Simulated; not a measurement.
**BH (triplet): correlated methods under varied settings at distance B1–H2 = 0.938 Å**

What do other methods and options give for BH (triplet) at this geometry, and how long do they take?

Computed with an electronic-structure code, Gaussian basis. Level: the settings change from run to run.

17 further runs of the same task are left out: 10 that didn't finish, 7 set aside as unsound or not needed.

**1. What is computed**

The geometry derives from a PBE0/def2-TZVP stationary point (not a proven minimum). One bond is set to the value named and the two fragments are kept rigid.

2 atoms, charge 0, spin multiplicity 3.

Atoms are counted from 1 here; the program's logs count them from 0.

Bond lengths: B1–H2 0.938 Å.

**2. CCSDT(Q)/B/def2-SVPD**

File in.yaml:

```yaml
crystal:
  periodic: [false, false, false]
  atoms:
    - {symbol: B, position_ang: [0.000000, 0.000000, 0.000000]}
    - {symbol: H, position_ang: [0.000000, 0.000000, 0.938000]}
basis:
  gaussian: {orbitals: def2-SVPD}
magnetization: {spin_polarized: false, initial_magnetization: 2}
hamiltonian: {xc: {name: r2SCAN}}
correlation: {method: ccsdt_q_b, electrons: valence}
output: {forces: true}
```

On the command line:

```sh
$ dft run in.yaml --threads 1 --pin off --events-out ev --progress --plain --max-ram 2393MiB
```

Output:

```text
Functional definition: r2SCAN
  name "r2SCAN"
  cite "Furness, Kaplan, Ning, Perdew & Sun, J. Phys. Chem. Lett. 11, 8208 (2020) doi:10.1021/acs.jpclett.0c02405"
  cite "Furness, Kaplan, Ning, Perdew & Sun, J. Phys. Chem. Lett. 11, 9248 (2020) doi:10.1021/acs.jpclett.0c03077"
  parent r2scan
  parameter k0 = 0.174
  parameter k1 = 0.065
  parameter a1 = 4.9479
  exchange = r2scan_x(k0 = k0, k1 = k1, a1 = a1)
  correlation = r2scan_c
447 factors; integrals over basis functions are off by at most 1.9e-7 eV
mean field evaluation 1: about -684.2534 eV, gradient 9.7e0 eV
mean field evaluation 2: about -684.2483 eV, gradient 9.7e0 eV
mean field evaluation 4: about -684.5941 eV, gradient 2.8e0 eV
mean field evaluation 8: about -684.5829 eV, gradient 2.8e0 eV
mean field evaluation 16: about -684.6734 eV, gradient 5.4e-7 eV
mean field evaluation 32: about -684.6734 eV, gradient 6.3e-4 eV
mean field -684.67342689 eV, -25.1612843500 hartree, gradient 5.0e-6 eV, S^2 2.000000; 3 other end points of the search recorded, 0 dependent functions left out
1 core orbitals not correlated: weight in the atoms' cores, before any rotation towards them, 1.000 or more for the frozen orbitals, at most 0.000 for the correlated occupied ones
reference -681.33469289 eV, -25.0385881385 hartree; 3, 1 occupied and 24, 26 virtual orbitals, 447 factors
second order -1.12677029 eV of doubles, -0.04421214 eV of singles
cycle   1  -1.42084720 eV  change   -2.5e-1 eV  update   3.4e-2
cycle   2  -1.52742430 eV  change   -1.1e-1 eV  update   1.4e-2
cycle   3  -1.53651537 eV  change   -9.1e-3 eV  update   5.1e-3
cycle   4  -1.53791052 eV  change   -1.4e-3 eV  update   1.8e-3
cycle   5  -1.53745461 eV  change    4.6e-4 eV  update   5.9e-4
cycle   6  -1.53765070 eV  change   -2.0e-4 eV  update   1.6e-4
cycle   7  -1.53771571 eV  change   -6.5e-5 eV  update   5.1e-5
cycle   8  -1.53769292 eV  change    2.3e-5 eV  update   1.8e-5
cycle   9  -1.53768927 eV  change    3.6e-6 eV  update   5.8e-6
cycle  10  -1.53769214 eV  change   -2.9e-6 eV  update   1.7e-6
cycle  11  -1.53769244 eV  change   -3.1e-7 eV  update   6.0e-7
cycle  12  -1.53769234 eV  change    1.0e-7 eV  update   2.2e-7
perturbative correction -0.00017779 eV, -0.0000065338 hartree
the calculation of the forces begins
mean field evaluation 64: about -681.3347 eV, gradient 4.2e0 eV
Total energy: -682.87256302 eV, -25.0951038234 hartree
Atom 0 at     0.000000     0.000000     0.000000 Å, force    -0.000000     0.000000   -13.263119 eV/Å
Atom 1 at     0.000000     0.000000     0.938000 Å, force     0.000000    -0.000000    13.263119 eV/Å
Dipole moment:    -0.000000    -0.000000     0.052357 e Å
```

It took 11 s on 1 thread of Arm Neoverse N1, shared host.

From the report: correlation -1.5379 eV; T1 0.013; largest double amplitude 0.05. The orbitals are Kohn-Sham ones, so correlation energy and T1 don't compare with those on Hartree-Fock orbitals.

**3. CCSD(T) on ROHF/def2-TZVP**

File in.yaml:

```yaml
crystal:
  periodic: [false, false, false]
  atoms:
    - {symbol: B, position_ang: [0.000000, 0.000000, 0.000000]}
    - {symbol: H, position_ang: [0.000000, 0.000000, 0.938000]}
basis:
  gaussian: {orbitals: def2-TZVP}
magnetization: {spin_polarized: false, initial_magnetization: 2}
correlation: {method: ccsd_t, electrons: outside_noble_gas}
scf: {lower_state_search: full}
output: {forces: true}
```

The command is unchanged.

Output (excerpt; [...] marks lines left out):

```text
Functional definition: HF
  name "HF"
  cite "Fock, Z. Phys. 61, 126 (1930) doi:10.1007/BF01340294"
  parent pbe
[...]
242 factors; integrals over basis functions are off by at most 1.4e-3 eV
[...]
mean field -682.25458571 eV, -25.0723935759 hartree, gradient 1.8e-6 eV, S^2 2.000000; 6 other end points of the search recorded, 0 dependent functions left out
[...]
1 core orbitals not correlated: weight in the atoms' cores, before any rotation towards them, 1.000 or more for the frozen orbitals, at most 0.000 for the correlated occupied ones
reference -682.25458571 eV, -25.0723935759 hartree; 3, 1 occupied and 33, 35 virtual orbitals, 242 factors
second order -1.27290253 eV of doubles, -0.02124243 eV of singles
cycle   1  -1.54940274 eV  change   -2.6e-1 eV  update   3.5e-2
[...]
cycle   9  -1.65509811 eV  change   -2.1e-6 eV  update   1.9e-6
perturbative correction -0.02814202 eV, -0.0010342003 hartree
[...]
Total energy: -683.93782583 eV, -25.1342515097 hartree
Atom 0 at     0.000000     0.000000     0.000000 Å, force    -0.000000     0.000000   -12.342769 eV/Å
Atom 1 at     0.000000     0.000000     0.938000 Å, force    -0.000000    -0.000000    12.342769 eV/Å
Dipole moment:    -0.000000    -0.000000     0.059959 e Å
```

It took 1.3 s on 1 thread of Arm Neoverse N1, shared host.

From the report: correlation -1.6832 eV; T1 0.018; largest double amplitude 0.03.

**4. CCSDT(Q)/B/def2-SVP**

File in.yaml:

```yaml
crystal:
  periodic: [false, false, false]
  atoms:
    - {symbol: B, position_ang: [0.000000, 0.000000, 0.000000]}
    - {symbol: H, position_ang: [0.000000, 0.000000, 0.938000]}
basis:
  gaussian: {orbitals: def2-SVP}
magnetization: {spin_polarized: true, initial_magnetization: 2}
hamiltonian: {xc: {name: r2SCAN}, pseudopotentials: {relativity: scalar}}
correlation: {method: ccsdt_q_b, electrons: all}
scf: {lower_state_search: full}
```

The command is unchanged.

Output (excerpt; [...] marks lines left out):

```text
Functional definition: r2SCAN
  name "r2SCAN"
  cite "Furness, Kaplan, Ning, Perdew & Sun, J. Phys. Chem. Lett. 11, 8208 (2020) doi:10.1021/acs.jpclett.0c02405"
  cite "Furness, Kaplan, Ning, Perdew & Sun, J. Phys. Chem. Lett. 11, 9248 (2020) doi:10.1021/acs.jpclett.0c03077"
  parent r2scan
[...]
304 factors; integrals over basis functions are off by at most 2.1e-7 eV
[...]
mean field -684.83357042 eV, -25.1671695161 hartree, gradient 1.6e-6 eV, S^2 2.001443; 4 other end points of the search recorded, 0 dependent functions left out
reference -681.51209808 eV, -25.0451076589 hartree; 4, 2 occupied and 15, 17 virtual orbitals, 304 factors
second order -1.11319422 eV of doubles, -0.02820425 eV of singles
cycle   1  -1.37502941 eV  change   -2.3e-1 eV  update   3.2e-2
[...]
cycle  10  -1.48153200 eV  change   -4.2e-7 eV  update   6.7e-7
perturbative correction -0.00013864 eV, -0.0000050948 hartree
Total energy: -682.99376872 eV, -25.0995580505 hartree
Relativity: scalar
```

Run time: 3.6 s. Hardware: 1 thread of Arm Neoverse N1, shared host.

From the report: ⟨S²⟩ of the determinant 2.001 (pure triplet: 2.00); correlation -1.4817 eV; T1 0.007; largest double amplitude 0.05. The orbitals are Kohn-Sham ones, so correlation energy and T1 don't compare with those on Hartree-Fock orbitals.

**5. CCSDT(Q)/pcseg-2**

File in.yaml:

```yaml
crystal:
  periodic: [false, false, false]
  atoms:
    - {symbol: B, position_ang: [0.000000, 0.000000, 0.000000]}
    - {symbol: H, position_ang: [0.000000, 0.000000, 0.938000]}
basis:
  gaussian: {orbitals: pcseg-2}
magnetization: {spin_polarized: true, initial_magnetization: 2}
hamiltonian: {xc: {name: B3LYP}}
correlation: {method: ccsdt_q, electrons: outside_noble_gas, diis_vectors: 1}
accuracy: high
scf: {omitted_lower_state_checks: [cluster_reference]}
```

The command is unchanged.

Output (excerpt; [...] marks lines left out):

```text
Functional definition: B3LYP
  name "B3LYP"
  cite "Stephens, Devlin, Chabalowski & Frisch, J. Phys. Chem. 98, 11623 (1994) doi:10.1021/j100096a001"
  cite "Becke, Phys. Rev. A 38, 3098 (1988) doi:10.1103/PhysRevA.38.3098"
  cite "Lee, Yang & Parr, Phys. Rev. B 37, 785 (1988) doi:10.1103/PhysRevB.37.785"
  cite "Vosko, Wilk & Nusair, Can. J. Phys. 58, 1200 (1980) doi:10.1139/p80-159"
[...]
577 factors; integrals over basis functions are off by at most 3.3e-9 eV
[...]
mean field -686.12175419 eV, -25.2145093966 hartree, gradient 2.9e-8 eV, S^2 2.000938; 0 other end points of the search recorded, 0 dependent functions left out
1 core orbitals not correlated: weight in the atoms' cores, before any rotation towards them, 1.000 or more for the frozen orbitals, at most 0.000 for the correlated occupied ones
reference -682.14559660 eV, -25.0683883002 hartree; 3, 1 occupied and 40, 42 virtual orbitals, 577 factors
second order -1.37731647 eV of doubles, -0.05203047 eV of singles
cycle   1  -1.66301180 eV  change   -2.3e-1 eV  update   3.3e-2
[...]
cycle  26  -1.78039171 eV  change  -4.5e-11 eV  update  2.0e-10
perturbative correction -0.00024671 eV, -0.0000090665 hartree
Total energy: -683.92623502 eV, -25.1338255551 hartree
Checks for a lower state left out: cluster_reference
```

Run time: 16 s. Hardware: 1 thread of Arm Neoverse N1, shared host.

From the report: ⟨S²⟩ of the determinant 2.001 (pure triplet: 2.00); correlation -1.7806 eV; T1 0.014; largest double amplitude 0.03. The orbitals are Kohn-Sham ones, so correlation energy and T1 don't compare with those on Hartree-Fock orbitals.

**6. The runs in one table**

| level | correlated | functions | energy (eV) | time |
| --- | --- | --- | --- | --- |
| CCSDT(Q)/B/def2-SVPD (on r2SCAN orbitals) | valence | 28 | -682.8726 | 11 s |
| CCSD(T) on ROHF/def2-TZVP | outside noble gas | 37 | -683.9378 | 1.3 s |
| CCSDT(Q)/B/def2-SVP (on r2SCAN orbitals, relativity set) | all | 19 | -682.9938 | 3.6 s |
| CCSDT(Q)/pcseg-2 (on B3LYP orbitals) | outside noble gas | 44 | -683.9262 | 16 s |

**7. Outcome**

| quantity | value |
| --- | --- |
| runs | 4 |
| quickest | CCSD(T) on ROHF/def2-TZVP, 1.3 s |
| slowest | CCSDT(Q)/pcseg-2 (on B3LYP orbitals), 16 s |

What this shows: Total energies in different bases, with other cores or another treatment of relativity can't be set against each other. CCSDT(Q)/pcseg-2 (on B3LYP orbitals) took 12 times as long as CCSD(T) on ROHF/def2-TZVP; the jobs differ in more than the method.
